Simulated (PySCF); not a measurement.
**CH4Si (SMILES [CH][SiH3]) at U-r2SCAN/STO-6G**

Aim: the vertical ionisation energy of CH4Si at U-r2SCAN/STO-6G, from 2 runs. 

The results are computed with PySCF 2.14.0.

7 further runs of the same task are left out: 7 set aside as unsound or not needed.

### Step 1. The molecule

The species is CH4Si (6 atoms), meant as a triplet with charge 0. SMILES: `[CH][SiH3]`. Geometry: relaxed at GFN2-xTB.

Bond lengths: C1–Si2 1.808 Å, C1–H3 1.070 Å, Si2–H4 1.473 Å, Si2–H5 1.473 Å, Si2–H6 1.464 Å. Angles: C1–Si2–H4 110.4°, C1–Si2–H5 110.4°, C1–Si2–H6 109.0°, Si2–C1–H3 147.9°, H4–Si2–H5 108.7°, H4–Si2–H6 109.2°, H5–Si2–H6 109.2°.

### Step 2. A single-point energy at U-r2SCAN/STO-6G

run.py reads:

```python
from pyscf import gto, dft

mol = gto.Mole()
mol.atom = '''
C      1.261033    -1.610368     1.388193
Si    -0.489250     0.764016    -0.337486
H      2.150300    -3.426999     1.381352
H     -2.917964    -0.270609    -1.218155
H      0.966500     1.626998    -2.546444
H     -0.970601     2.916962     1.332578
'''
mol.unit = 'bohr'
mol.verbose = 3
mol.basis = 'sto-6g'
mol.max_memory = 1860
mol.spin = 2
mol.build()

mf = dft.UKS(mol, xc='r2scan')
mf.grids.level = 5
mf.conv_tol = 1e-10
mf.kernel()
if not mf.converged:
    mf = mf.newton().run(mf.mo_coeff, mf.mo_occ)

e_final = mf.e_tot
print('E(%s) = %.9f' % ('R2SCAN', e_final))
```

Started as:

```
OMP_NUM_THREADS=1 python run.py
```

The program printed:

```text
WARN: HOMO -0.150328096273409 >= LUMO -0.166126156764022

converged SCF energy = -328.670290387048  <S^2> = 2.0166597  2S+1 = 3.011086
E(R2SCAN) = -328.670290387
```

Run time: 7.5 s. Hardware: 1 thread of Arm Neoverse V1, shared host; peak memory 0.21 GiB.

### Step 3. The doublet cation, same level

job.py reads:

```python
from pyscf import gto, dft

mol = gto.M(
    atom='''
C      1.261033    -1.610368     1.388193
Si    -0.489250     0.764016    -0.337486
H      2.150300    -3.426999     1.381352
H     -2.917964    -0.270609    -1.218155
H      0.966500     1.626998    -2.546444
H     -0.970601     2.916962     1.332578
''',
    spin=1,
    charge=1,
    unit='bohr',
    max_memory=1860,
    basis='sto-6g',
    verbose=4,
)

mf = dft.UKS(mol, xc='r2scan')
mf.conv_tol = 1e-10
mf.grids.level = 5
mf.kernel()
if not mf.converged:
    mf = mf.newton().run(mf.mo_coeff, mf.mo_occ)

e_final = mf.e_tot
print('E(%s) = %.9f' % ('R2SCAN', e_final))
```

Started as:

```
OMP_NUM_THREADS=1 python job.py
```

The program printed:

```text
PySCF version 2.14.0

[INPUT] num. atoms = 6
[INPUT] num. electrons = 23
[INPUT] charge = 1
[INPUT] spin (= nelec alpha-beta = 2S) = 1
[INPUT] symmetry False subgroup None
[INPUT] Mole.unit = bohr
[INPUT] Symbol           X                Y                Z      unit          X                Y                Z       unit  Magmom
[INPUT]  1 C      0.667309925818  -0.852170046795   0.734600099959 AA    1.261033000000  -1.610368000000   1.388193000000 Bohr   0.0
[INPUT]  2 Si    -0.258899950443   0.404299855978  -0.178589900205 AA   -0.489250000000   0.764016000000  -0.337486000000 Bohr   0.0
[INPUT]  3 H      1.137889756641  -1.813489772646   0.730979998659 AA    2.150300000000  -3.426999000000   1.381352000000 Bohr   0.0
[INPUT]  4 H     -1.544120051085  -0.143200115870  -0.644619865368 AA   -2.917964000000  -0.270609000000  -1.218155000000 Bohr   0.0
[INPUT]  5 H      0.511449774354   0.860970263812  -1.347520133684 AA    0.966500000000   1.626998000000  -2.546444000000 Bohr   0.0
[INPUT]  6 H     -0.513619930096   1.543589815520   0.705169909373 AA   -0.970601000000   2.916962000000   1.332578000000 Bohr   0.0

nuclear repulsion = 49.9894644294834
number of shells = 12
number of NR pGTOs = 108
number of NR cGTOs = 18
basis = sto-6g
ecp = {}

******** <class 'pyscf.dft.uks.UKS'> ********
method = UKS
initial guess = minao
damping factor = 0
level_shift factor = 0
DIIS = <class 'pyscf.scf.diis.CDIIS'>
diis_start_cycle = 1
diis_space = 8
diis_damp = 0
SCF conv_tol = 1e-10
SCF conv_tol_grad = None
SCF max_cycles = 50
direct_scf = True
direct_scf_tol = 1e-13
number electrons alpha = 12  beta = 11
XC library pyscf.dft.libxc version 7.0.0
    S. Lehtola, C. Steigemann, M. J.T. Oliveira, and M. A.L. Marques.,  SoftwareX 7, 1–5 (2018)
XC functionals = r2scan
    J. W. Furness, A. D. Kaplan, J. Ning, J. P. Perdew, and J. Sun.,  J. Phys. Chem. Lett. 11, 8208-8215 (2020)
    J. W. Furness, A. D. Kaplan, J. Ning, J. P. Perdew, and J. Sun.,  J. Phys. Chem. Lett. 11, 9248-9248 (2020)
    J. W. Furness, A. D. Kaplan, J. Ning, J. P. Perdew, and J. Sun.,  J. Phys. Chem. Lett. 11, 8208-8215 (2020)
    J. W. Furness, A. D. Kaplan, J. Ning, J. P. Perdew, and J. Sun.,  J. Phys. Chem. Lett. 11, 9248-9248 (2020)
radial grids:
    Treutler-Ahlrichs [JCP 102, 346 (1995); DOI:10.1063/1.469408] (M4) radial grids

becke partition: Becke, JCP 88, 2547 (1988); DOI:10.1063/1.454033
pruning grids: <function nwchem_prune>
grids dens level: 5
symmetrized grids: False
atomic radii adjust function: <function treutler_atomic_radii_adjust>
small_rho_cutoff = 0
Set gradient conv threshold to 1e-05
tot grids = 180696
init E= -328.43721118612
[... the frontier-level lines of each cycle are left out ...]

cycle= 1 E= -328.334377454675  delta_E= 0.103  |g|= 0.205  |ddm|= 1.93
cycle= 2 E= -327.872006766104  delta_E= 0.462  |g|= 0.744  |ddm|= 1.32
cycle= 3 E= -328.374554210357  delta_E= -0.503  |g|= 0.0743  |ddm|= 1.03
cycle= 4 E= -328.379085996477  delta_E= -0.00453  |g|= 0.0146  |ddm|= 0.154
cycle= 5 E= -328.379320580127  delta_E= -0.000235  |g|= 0.00255  |ddm|= 0.0293
cycle= 6 E= -328.379346192489  delta_E= -2.56e-05  |g|= 0.000994  |ddm|= 0.0141
cycle= 7 E= -328.379351771526  delta_E= -5.58e-06  |g|= 0.000478  |ddm|= 0.00796
cycle= 8 E= -328.379352683659  delta_E= -9.12e-07  |g|= 0.000192  |ddm|= 0.00342
cycle= 9 E= -328.379352776526  delta_E= -9.29e-08  |g|= 6.74e-05  |ddm|= 0.00121
cycle= 10 E= -328.379352783043  delta_E= -6.52e-09  |g|= 8.34e-06  |ddm|= 0.000175
cycle= 11 E= -328.379352783166  delta_E= -1.23e-10  |g|= 3.86e-06  |ddm|= 3.59e-05
cycle= 12 E= -328.379352783188  delta_E= -2.24e-11  |g|= 1.99e-06  |ddm|= 1.81e-05
Extra cycle  E= -328.37935278319  delta_E= -1.82e-12  |g|= 2.02e-06  |ddm|= 9.61e-06
converged SCF energy = -328.37935278319  <S^2> = 0.76645068  2S+1 = 2.0163836
E(R2SCAN) = -328.379352783
```

Run time: 8.7 s. Hardware: 1 thread of Arm Neoverse V1, shared host; peak memory 0.21 GiB.

### Step 4. What came out

Level: U-r2SCAN/STO-6G.

| quantity | value |
| --- | --- |
| triplet CH4Si: total energy | -328.67029 Eh |
| triplet CH4Si: dipole moment | 0.21 D |
| triplet CH4Si: HOMO energy (highest over α and β) | -3.26 eV |
| triplet CH4Si: LUMO energy (lowest over α and β) | 2.00 eV |
| triplet CH4Si: ⟨S²⟩ | 2.017 |
| doublet cation: total energy | -328.37935 Eh |
| doublet cation: HOMO energy (highest over α and β) | -13.24 eV |
| doublet cation: LUMO energy (lowest over α and β) | -11.97 eV |
| doublet cation: ⟨S²⟩ | 0.766 |
| vertical ionisation energy (to the doublet cation) | 7.917 eV |

In words: Removing an electron at fixed nuclei costs 7.92 eV (764 kJ/mol). In a minimal basis such a difference can be off by several eV, whatever the method.
